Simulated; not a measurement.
In r²SCAN in a plane-wave PAW code, MnSi in the cubic phase (P2_13; Mn on 4a, Si on 4a) relaxes to a = 4.556 Å. Against the elements it lies at -0.33 eV/atom, with no fitted shifts.

Electronic character: metallic (no gap). The magnetic state found is ferromagnetic. The net moment is 1.01 μB per atom.

The elastic constants imply a Debye temperature near 617 K. Bader charges are Mn +0.19, Si -0.19 e.

Measured, for comparison: ΔH_f (eV/atom) -0.41 [room temperature; 298 K; as given in Amanda Wang, Ryan Kingsbury, Matthew McDermott et al., Scientific Reports (2021), doi:10.1038/s41598-021-94550-5] against -0.33. The calculation is for a static lattice.

The cell was relaxed with r²SCAN under the symmetry of its start. The final state is ferromagnetic, chosen from 4 collinear starts compared on coarse meshes (ties went to the first, and starts can fall back to one state), not a proven ground state. Textbook magnetic order: helical. Other orbital occupations within this spin state were not tried. For itinerant 3d metals, meta-GGAs of the SCAN family and hybrids are commonly reported to give too large moments. As this level gives no gap, shear constants depend on the k-mesh and smearing (Fermi–Dirac, 0.1 eV here). The references are the lowest solids computed at this level, not always the standard phases.

Potentials: the later of the program's two PAW sets.
